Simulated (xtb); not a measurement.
xtb input (GFN1-xTB):

```bash
xtb mol.xyz --gfn 1 --sp --chrg -1 --uhf 0
```
mol.xyz:
```
9

C     -0.06202131    -0.12897927     0.24357143
C     -0.00836144    -0.78607026    -0.96303711
C     -0.01037813     0.73506140    -0.97201260
C     -0.03390126    -0.02224928     1.59714360
H      0.77768823    -1.43566092    -1.33626297
H      0.90443913     1.34040822    -1.07804562
H     -0.89271719     1.26925688    -1.34476163
H      0.07922200    -0.89460119     2.23650899
H     -0.18065935     0.93402158     2.08856936
```

Output:

```
           -------------------------------------------------
          |                Calculation Setup                |
           -------------------------------------------------

           -------------------------------------------------
          |                 G F N 1 - x T B                 |
           -------------------------------------------------

        Reference                      10.1021/acs.jctc.7b00118
      * Hamiltonian:
        H0-scaling (s, p, d)           1.850000    2.250000    2.000000
        zeta-weighting                 0.000000
      * Dispersion:
        s8                             2.400000
        a1                             0.630000
        a2                             5.000000
        s9                             0.000000
      * Repulsion:
        kExp                           1.500000
        rExp                           1.000000
      * Coulomb:
        alpha                          2.000000
        third order                    atomic
        anisotropic                    false
      * Halogen bond correction:
        rad-scale                      1.300000
        damping                        0.440000

          ...................................................
          :                      SETUP                      :
          :.................................................:
          :  # basis functions                  26          :
          :  # atomic orbitals                  26          :
          :  # shells                           18          :
          :  # electrons                        22          :
          :  # halogen bonds                     0          :
          :  max. iterations                   250          :
          :  Hamiltonian                  GFN1-xTB          :
          :  restarted?                      false          :
          :  GBSA solvation                  false          :
          :  PC potential                    false          :
          :  electronic temp.          300.0000000     K    :
          :  accuracy                    1.0000000          :
          :  -> integral cutoff          0.2500000E+02      :
          :  -> integral neglect         0.1000000E-07      :
          :  -> SCF convergence          0.1000000E-05 Eh   :
          :  -> wf. convergence          0.2000000E-04 e    :
          :  Broyden damping             0.4000000          :
          :  net charge                         -1          :
          :  unpaired electrons                  0          :
          ...................................................

 iter      E             dE          RMSdq      gap      omega  full diag
   1    -11.3857041 -0.113857E+02  0.103E+01    4.52       0.0  T
   2    -11.4161270 -0.304228E-01  0.604E+00    3.93       1.0  T
   3    -11.4164517 -0.324693E-03  0.850E-01    3.98       1.0  T
   4    -11.4167921 -0.340452E-03  0.115E-01    3.95       1.0  T
   5    -11.4168139 -0.217643E-04  0.324E-02    3.96       1.0  T
   6    -11.4168152 -0.133753E-05  0.505E-03    3.95       6.6  T
   7    -11.4168153 -0.373037E-07  0.120E-03    3.95      27.7  T
   8    -11.4168153 -0.294327E-08  0.992E-05    3.95     336.1  T
   9    -11.4168153 -0.233662E-10  0.319E-05    3.95    1044.1  T

   *** convergence criteria satisfied after 9 iterations ***

         #    Occupation            Energy/Eh            Energy/eV
      -------------------------------------------------------------
         1        2.0000           -0.4138140             -11.2605
       ...           ...                  ...                  ...
         5        2.0000           -0.3110238              -8.4634
         6        2.0000           -0.3012667              -8.1979
         7        2.0000           -0.2854426              -7.7673
         8        2.0000           -0.2142237              -5.8293
         9        2.0000           -0.2008005              -5.4641
        10        2.0000           -0.1865458              -5.0762
        11        2.0000           -0.1095795              -2.9818 (HOMO)
        12                          0.0357280               0.9722 (LUMO)
        13                          0.1003544               2.7308
        14                          0.1096882               2.9848
        15                          0.1416514               3.8545
        16                          0.1520458               4.1374
       ...                                ...                  ...
        26                          0.9805887              26.6832
      -------------------------------------------------------------
                  HL-Gap            0.1453075 Eh            3.9540 eV
             Fermi-level           -0.0369258 Eh           -1.0048 eV

 SCC (total)                   0 d,  0 h,  0 min,  0.009 sec
 SCC setup                      ...        0 min,  0.000 sec (  2.049%)
 Dispersion                     ...        0 min,  0.000 sec (  1.050%)
 classical contributions        ...        0 min,  0.000 sec (  0.464%)
 integral evaluation            ...        0 min,  0.002 sec ( 22.591%)
 iterations                     ...        0 min,  0.003 sec ( 29.253%)
 molecular gradient             ...        0 min,  0.004 sec ( 40.432%)
 printout                       ...        0 min,  0.000 sec (  3.812%)

         :::::::::::::::::::::::::::::::::::::::::::::::::::::
         ::                     SUMMARY                     ::
         :::::::::::::::::::::::::::::::::::::::::::::::::::::
         :: total energy             -11.233386076389 Eh    ::
         :: gradient norm              0.019671394648 Eh/a0 ::
         :: HOMO-LUMO gap              3.954019653982 eV    ::
         ::.................................................::
         :: SCC energy               -11.416815260010 Eh    ::
         :: -> electrostatic           0.120021560637 Eh    ::
         :: repulsion energy           0.185756061741 Eh    ::
         :: dispersion energy         -0.002326878120 Eh    ::
         :: halogen bond corr.         0.000000000000 Eh    ::
         :: add. restraining           0.000000000000 Eh    ::
         :: total charge              -1.000000000000 e     ::
         :::::::::::::::::::::::::::::::::::::::::::::::::::::

           -------------------------------------------------
          |                Property Printout                |
           -------------------------------------------------

    * Orbital Energies and Occupations

         #    Occupation            Energy/Eh            Energy/eV
      -------------------------------------------------------------
         1        2.0000           -0.4138140             -11.2605
         2        2.0000           -0.3876955             -10.5497
         3        2.0000           -0.3613575              -9.8330
         4        2.0000           -0.3246778              -8.8349
         5        2.0000           -0.3110238              -8.4634
         6        2.0000           -0.3012667              -8.1979
         7        2.0000           -0.2854426              -7.7673
         8        2.0000           -0.2142237              -5.8293
         9        2.0000           -0.2008005              -5.4641
        10        2.0000           -0.1865458              -5.0762
        11        2.0000           -0.1095795              -2.9818 (HOMO)
        12                          0.0357280               0.9722 (LUMO)
        13                          0.1003544               2.7308
        14                          0.1096882               2.9848
        15                          0.1416514               3.8545
        16                          0.1520458               4.1374
        17                          0.1571118               4.2752
Note: The following floating-point exceptions are signalling: IEEE_DENORMAL
normal termination of xtb
        18                          0.1811668               4.9298
        19                          0.3909869              10.6393
        20                          0.4510007              12.2724
        21                          0.5039260              13.7125
        22                          0.5546486              15.0928
       ...                                ...                  ...
        26                          0.9805887              26.6832
      -------------------------------------------------------------
                  HL-Gap            0.1453075 Eh            3.9540 eV
             Fermi-level           -0.0369258 Eh           -1.0048 eV

  Mulliken/CM5 charges         n(s)   n(p)   n(d)
     1C     0.04661  0.03085   1.050  2.903  0.000
     2C    -0.40802 -0.46154   1.107  3.301  0.000
     3C    -0.07700 -0.17298   0.972  3.105  0.000
     4C    -0.33476 -0.43185   0.995  3.339  0.000
     5H    -0.03655  0.01703   1.037  0.000  0.000
     6H    -0.05832 -0.00629   1.058  0.000  0.000
     7H    -0.06290 -0.01059   1.063  0.000  0.000
     8H    -0.03312  0.01887   1.033  0.000  0.000
     9H    -0.03594  0.01651   1.036  0.000  0.000

Wiberg/Mayer (AO) data.
largest (>0.10) Wiberg bond orders for each atom

 ---------------------------------------------------------------------------
     #   Z sym  total        # sym  WBO       # sym  WBO       # sym  WBO
 ---------------------------------------------------------------------------
     1   6 C    3.950 --     4 C    1.618     2 C    1.350     3 C    0.962
     2   6 C    3.556 --     1 C    1.350     5 H    0.980     3 C    0.946
                             4 C    0.208
     3   6 C    3.905 --     7 H    0.978     6 H    0.971     1 C    0.962
                             2 C    0.946
     4   6 C    3.824 --     1 C    1.618     9 H    0.980     8 H    0.978
                             2 C    0.208
     5   1 H    1.020 --     2 C    0.980
     6   1 H    1.011 --     3 C    0.971
     7   1 H    1.034 --     3 C    0.978
     8   1 H    1.012 --     4 C    0.978
     9   1 H    1.012 --     4 C    0.980
 ---------------------------------------------------------------------------

Topologies differ in total number of bonds
Writing topology from bond orders to xtbtopo.mol

 dipole moment from electron density (au)
     X       Y       Z
   0.3309   0.6124   0.1332  total (Debye):    1.801

           -------------------------------------------------
          | TOTAL ENERGY              -11.233386076389 Eh   |
          | GRADIENT NORM               0.019671394648 Eh/α |
          | HOMO-LUMO GAP               3.954019653982 eV   |
           -------------------------------------------------

------------------------------------------------------------------------
------------------------------------------------------------------------
 total:
 SCF:
```

It need not be the lowest isomer of its formula. Whether it binds its extra electron was not tested at this geometry.
